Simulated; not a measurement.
# Mg₂+ (doublet): correlated methods under varied settings at distance Mg1–Mg2 = 2.418 Å, part 2 of 2

Gaussian basis; the settings change from run to run. The steps go on from the part before.

## Step 7: CASSCF(3,6)/STO-3G

Input file in.yaml:

```yaml
crystal:
  periodic: [false, false, false]
  atoms:
    - {symbol: Mg, position_ang: [0.000000, 0.000000, 0.000000]}
    - {symbol: Mg, position_ang: [0.000000, 0.000000, 2.418000]}
basis:
  gaussian: {orbitals: STO-3G}
total_charge: 1
magnetization: {spin_polarized: false, initial_magnetization: 1}
correlation: {active_space: {window: {electrons: 3, orbitals: 6}, states: [{multiplicity: 2, weights: [1, 0.5]}], root: 1}}
output: {forces: true}
```

On the command line:

```
$ dft run in.yaml --threads 1 --pin off --events-out ev --progress --plain --max-ram 2393MiB
```

Output:

```text
Functional definition: HF
  name "HF"
  cite "Fock, Z. Phys. 61, 126 (1930) doi:10.1007/BF01340294"
  parent pbe
  exchange = exact_x
  correlation = 0
283 factors; integrals over basis functions are off by at most 5.3e-8 eV
mean field evaluation 1: about -10722.8907 eV, gradient 3.3e0 eV
mean field evaluation 2: about -10722.9066 eV, gradient 3.4e0 eV
mean field evaluation 4: about -10723.0443 eV, gradient 9.9e-2 eV
mean field evaluation 8: about -10723.0443 eV, gradient 8.3e-7 eV
mean field evaluation 16: about -10722.8128 eV, gradient 2.2e0 eV
mean field -10723.04427835 eV, -394.0646088889 hartree, gradient 5.0e-6 eV, S^2 0.750000; 2 other end points of the search recorded, 0 dependent functions left out
reference -10723.04427835 eV, -394.0646088889 hartree; 12, 11 occupied and 6, 7 virtual orbitals, 283 factors
state -10723.99398023 eV, -394.0995097891 hartree
state -10720.55584944 eV, -393.9731608133 hartree
the calculation of the forces begins
Total energy: -10720.55584944 eV, -393.9731608133 hartree
Atom 0 at     0.000000     0.000000     0.000000 Å, force    -0.000000    -0.000000    -1.931707 eV/Å
Atom 1 at     0.000000     0.000000     2.418000 Å, force     0.000000     0.000000     1.931707 eV/Å
Dipole moment:     0.000000     0.000000    -0.017303 e Å
```

It took 0.39 s on 1 thread of Arm Neoverse V2, shared host.

From the report: 90 determinants; active occupations (of the averaged states) 1.74, 1.03, 0.20, 0.01, 0.01, 0.01.

## Step 8: BCCD on ROHF/STO-3G

Input file in.yaml:

```yaml
crystal:
  periodic: [false, false, false]
  atoms:
    - {symbol: Mg, position_ang: [0.000000, 0.000000, 0.000000]}
    - {symbol: Mg, position_ang: [0.000000, 0.000000, 2.418000]}
basis:
  gaussian: {orbitals: STO-3G}
total_charge: 1
magnetization: {spin_polarized: false, initial_magnetization: 1}
correlation: {method: bccd, electrons: valence}
```

Same command.

Output:

```text
Functional definition: HF
  name "HF"
  cite "Fock, Z. Phys. 61, 126 (1930) doi:10.1007/BF01340294"
  parent pbe
  exchange = exact_x
  correlation = 0
165 factors; integrals over basis functions are off by at most 2.2e-4 eV
mean field evaluation 1: about -10722.7342 eV, gradient 3.0e0 eV
mean field evaluation 2: about -10722.8763 eV, gradient 3.8e0 eV
mean field evaluation 4: about -10723.0425 eV, gradient 1.0e-1 eV
mean field evaluation 8: about -10723.0442 eV, gradient 4.0e-7 eV
mean field evaluation 16: about -10723.0439 eV, gradient 1.9e-1 eV
mean field evaluation 32: about -10723.0427 eV, gradient 7.3e-2 eV
mean field -10723.04424513 eV, -394.0646076680 hartree, gradient 9.8e-7 eV, S^2 0.750000; 2 other end points of the search recorded, 0 dependent functions left out
2 core orbitals not correlated: weight in the atoms' cores, before any rotation towards them, 1.000 or more for the frozen orbitals, at most 0.000 for the correlated occupied ones
reference -10723.04424513 eV, -394.0646076680 hartree; 10, 9 occupied and 6, 7 virtual orbitals, 165 factors
second order -1.65265710 eV of doubles, -0.10986915 eV of singles
cycle   1  -1.97139490 eV  change   -2.0e-1 eV  update   5.5e-2
cycle   2  -2.08843647 eV  change   -1.2e-1 eV  update   2.0e-2
cycle   3  -2.08748880 eV  change    9.5e-4 eV  update   5.3e-3
cycle   4  -2.09055211 eV  change   -3.1e-3 eV  update   2.3e-3
cycle   5  -2.09168075 eV  change   -1.1e-3 eV  update   9.2e-4
cycle   6  -2.09212444 eV  change   -4.4e-4 eV  update   2.6e-4
cycle   7  -2.09219669 eV  change   -7.2e-5 eV  update   4.0e-5
cycle   8  -2.09220634 eV  change   -9.6e-6 eV  update   9.3e-6
Total energy: -10725.13645147 eV, -394.1414948329 hartree
```

It took 0.33 s on 1 thread of Arm Neoverse V2, shared host.

From the report: correlation -2.0922 eV; largest double amplitude 0.14.

## Step 9: CCSDT(Q)/B on ROHF/def2-SVPD

Changes to in.yaml since step 8:

```diff
@@ -6,5 +6,6 @@
 basis:
-  gaussian: {orbitals: STO-3G}
+  gaussian: {orbitals: def2-SVPD}
 total_charge: 1
 magnetization: {spin_polarized: false, initial_magnetization: 1}
-correlation: {method: bccd, electrons: valence}
+correlation: {method: ccsdt_q_b, electrons: outside_noble_gas}
+output: {forces: true}
```

The command is unchanged.

Output:

```text
Functional definition: HF
  name "HF"
  cite "Fock, Z. Phys. 61, 126 (1930) doi:10.1007/BF01340294"
  parent pbe
  exchange = exact_x
  correlation = 0
572 factors; integrals over basis functions are off by at most 1.2e-7 eV
mean field evaluation 1: about -10852.4748 eV, gradient 3.1e0 eV
mean field evaluation 2: about -10852.5421 eV, gradient 3.5e0 eV
mean field evaluation 4: about -10852.7128 eV, gradient 1.6e-1 eV
mean field evaluation 8: about -10852.7160 eV, gradient 5.3e-7 eV
mean field evaluation 16: about -10852.7153 eV, gradient 2.0e-1 eV
mean field evaluation 32: about -10852.7101 eV, gradient 1.1e-1 eV
mean field evaluation 64: about -10851.3840 eV, gradient 9.5e-3 eV
mean field evaluation 96: about -10851.3839 eV, gradient 3.9e-2 eV
mean field -10852.71596801 eV, -398.8299555893 hartree, gradient 2.0e-6 eV, S^2 0.750000; 8 other end points of the search recorded, 0 dependent functions left out
mean field evaluation 128: about -10852.0238 eV, gradient 2.9e0 eV
determinant -10852.71596801 eV, -398.8299555893 hartree, with singles and doubles -10853.91468558 eV, -398.8740076475 hartree
determinant -10851.38396545 eV, -398.7810053981 hartree, with singles and doubles -10852.50276912 eV, -398.8221206746 hartree
determinant -10850.30983278 eV, -398.7415317506 hartree, with singles and doubles -10851.68670079 eV, -398.7921307165 hartree
10 core orbitals not correlated: weight in the atoms' cores, before any rotation towards them, 1.000 or more for the frozen orbitals, at most 0.000 for the correlated occupied ones
reference -10852.71596801 eV, -398.8299555893 hartree; 2, 1 occupied and 30, 31 virtual orbitals, 572 factors
second order -0.74647324 eV of doubles, -0.06834561 eV of singles
cycle   1  -1.04218968 eV  change   -2.2e-1 eV  update   6.5e-2
cycle   2  -1.19829374 eV  change   -1.6e-1 eV  update   3.0e-2
cycle   3  -1.20511976 eV  change   -6.8e-3 eV  update   6.3e-3
cycle   4  -1.20976615 eV  change   -4.6e-3 eV  update   2.8e-3
cycle   5  -1.20932745 eV  change    4.4e-4 eV  update   1.3e-3
cycle   6  -1.20918299 eV  change    1.4e-4 eV  update   3.7e-4
cycle   7  -1.20937727 eV  change   -1.9e-4 eV  update   8.9e-5
cycle   8  -1.20937479 eV  change    2.5e-6 eV  update   3.2e-5
cycle   9  -1.20936320 eV  change    1.2e-5 eV  update   1.0e-5
cycle  10  -1.20936969 eV  change   -6.5e-6 eV  update   3.2e-6
cycle  11  -1.20936906 eV  change    6.3e-7 eV  update   7.6e-7
cycle  12  -1.20936892 eV  change    1.4e-7 eV  update   2.7e-7
cycle  13  -1.20936886 eV  change    5.1e-8 eV  update   7.4e-8
perturbative correction 0.00000000 eV, 0.0000000000 hartree
the calculation of the forces begins
Total energy: -10853.92533688 eV, -398.8743990754 hartree
Atom 0 at     0.000000     0.000000     0.000000 Å, force     0.000000    -0.000000    -3.188035 eV/Å
Atom 1 at     0.000000     0.000000     2.418000 Å, force    -0.000000     0.000000     3.188035 eV/Å
Dipole moment:     0.000000    -0.000000    -0.000000 e Å
```

It took 6.5 s on 1 thread of Arm Neoverse V2, shared host.

From the report: correlation -1.2094 eV; T1 0.041; largest double amplitude 0.12.

## Step 10: CCSDT on UHF/def2-mTZVP

Input file in.yaml:

```yaml
crystal:
  periodic: [false, false, false]
  atoms:
    - {symbol: Mg, position_ang: [0.000000, 0.000000, 0.000000]}
    - {symbol: Mg, position_ang: [0.000000, 0.000000, 2.418000]}
basis:
  gaussian: {orbitals: def2-mTZVP, point_charges: [{charge: 0.50, position_ang: [3.613, 0.214, -0.664]}]}
total_charge: 1
magnetization: {spin_polarized: true, initial_magnetization: 1}
correlation: {method: ccsdt, electrons: all}
accuracy: high
```

The command is unchanged.

Output:

```text
Functional definition: HF
  name "HF"
  cite "Fock, Z. Phys. 61, 126 (1930) doi:10.1007/BF01340294"
  parent pbe
  exchange = exact_x
  correlation = 0
534 factors; integrals over basis functions are off by at most 3.8e-9 eV
mean field evaluation 1: about -10854.7269 eV, gradient 2.8e0 eV
mean field evaluation 2: about -10854.7526 eV, gradient 2.9e0 eV
mean field evaluation 4: about -10855.0030 eV, gradient 5.7e-1 eV
mean field evaluation 8: about -10855.0249 eV, gradient 9.2e-3 eV
mean field evaluation 16: about -10854.9065 eV, gradient 1.3e0 eV
mean field evaluation 32: about -10851.5036 eV, gradient 5.4e-2 eV
mean field -10855.02495073 eV, -398.9148091390 hartree, gradient 8.2e-8 eV, S^2 0.819802; 0 other end points of the search recorded, 0 dependent functions left out
reference -10855.02495073 eV, -398.9148091390 hartree; 12, 11 occupied and 16, 17 virtual orbitals, 534 factors
second order -4.48355697 eV of doubles, -0.00000000 eV of singles
cycle   1  -4.66689548 eV  change   -1.8e-1 eV  update   6.1e-2
cycle   2  -4.90564447 eV  change   -2.4e-1 eV  update   3.2e-2
cycle   3  -4.92495860 eV  change   -1.9e-2 eV  update   1.7e-2
cycle   4  -4.92286048 eV  change    2.1e-3 eV  update   7.6e-3
cycle   5  -4.93014944 eV  change   -7.3e-3 eV  update   2.2e-3
cycle   6  -4.93167127 eV  change   -1.5e-3 eV  update   8.9e-4
cycle   7  -4.93073915 eV  change    9.3e-4 eV  update   2.6e-4
cycle   8  -4.93074828 eV  change   -9.1e-6 eV  update   1.2e-4
cycle   9  -4.93083320 eV  change   -8.5e-5 eV  update   6.6e-5
cycle  10  -4.93084199 eV  change   -8.8e-6 eV  update   3.0e-5
cycle  11  -4.93082765 eV  change    1.4e-5 eV  update   1.2e-5
cycle  12  -4.93081401 eV  change    1.4e-5 eV  update   4.7e-6
cycle  13  -4.93081885 eV  change   -4.8e-6 eV  update   2.0e-6
cycle  14  -4.93081827 eV  change    5.8e-7 eV  update   9.2e-7
cycle  15  -4.93081815 eV  change    1.2e-7 eV  update   4.6e-7
cycle  16  -4.93081813 eV  change    2.7e-8 eV  update   2.0e-7
cycle  17  -4.93081809 eV  change    4.0e-8 eV  update   9.9e-8
cycle  18  -4.93081816 eV  change   -7.0e-8 eV  update   4.2e-8
cycle  19  -4.93081816 eV  change   -7.4e-9 eV  update   2.1e-8
cycle  20  -4.93081816 eV  change    5.3e-9 eV  update   1.4e-8
cycle  21  -4.93081815 eV  change    3.0e-9 eV  update   5.9e-9
cycle  22  -4.93081815 eV  change    2.9e-9 eV  update   2.1e-9
cycle  23  -4.93081815 eV  change   6.2e-10 eV  update   1.1e-9
Total energy: -10859.95576888 eV, -399.0960133638 hartree
```

Wall time 27 s (1 thread of Arm Neoverse V2, shared host); peak memory 0.4 GiB.

From the report: ⟨S²⟩ of the determinant 0.820 (pure doublet: 0.75); correlation -4.9308 eV; T1 0.013; largest double amplitude 0.10.

## Step 11: All runs side by side

 † marks a result that the program doubts.

```csv
level,correlated,functions,energy (eV),time
"CASSCF(3,10)/6-31G* (lowest root of an average)",,38,-10857.1867,4.5 s
"NEVPT4(SD)(13,8)/6-31G †",all,26,-10857.0601,1.5 s
CCSDT(Q) on UHF/def2-SVPD,outside noble gas,42,-10853.9260,6.5 s
CCSDT(Q)/B/cc-pVDZ (on PBE orbitals),outside noble gas,36,-10857.8944,6 s
"NEVPT4(SD)(1,2)/6-31G †",outside noble gas,26,-10856.9816,0.27 s
"CASSCF(3,6)/STO-3G (excited root 1 of an average)",,18,-10720.5558,0.39 s
BCCD on ROHF/STO-3G,valence,18,-10725.1365,0.33 s
CCSDT(Q)/B on ROHF/def2-SVPD,outside noble gas,42,-10853.9253,6.5 s
CCSDT on UHF/def2-mTZVP (beside a point charge),all,28,-10859.9558,27 s
```

## Step 12: Summary of results

The summary covers parts 1 to 2.

| quantity | value |
| --- | --- |
| runs | 9 |
| quickest | NEVPT4(SD)(1,2)/6-31G †, 0.27 s |
| slowest | CCSDT on UHF/def2-mTZVP (beside a point charge), 27 s |

In words: Total energies in different bases, with other cores or another treatment of relativity can't be set against each other. CCSDT on UHF/def2-mTZVP (beside a point charge) took 98 times as long as NEVPT4(SD)(1,2)/6-31G †; the jobs differ in more than the method.
